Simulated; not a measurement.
System: rock-salt BaO. Method: r²SCAN0 (PAW).

Numerical settings: plane-wave cutoff 520 eV, 8×8×8 k mesh, Fermi–Dirac smearing 0.01 eV, scalar-relativistic PAW data made under PBE.

The cell has the measured lattice: a = b = c = 5.5400 Å, α = β = γ = 90.00°.

**Question.** Estimate the band gap and direct gap at Γ that the calculation returns.

**Answer.** 
* **band gap**: 4.26 eV (on the SCF k mesh)
* **direct gap at Γ**: 6.51 eV

Measured, for comparison: band gap 4.4 eV (temperature not stated, no zero-point or thermal correction; as tabulated in Abedi et al. (2022), arXiv:2211.14644).

Note: cell and atoms aren't relaxed at this level (pressure -0.8 GPa).

Spin–orbit coupling is not included.

Computed values are for the static lattice.
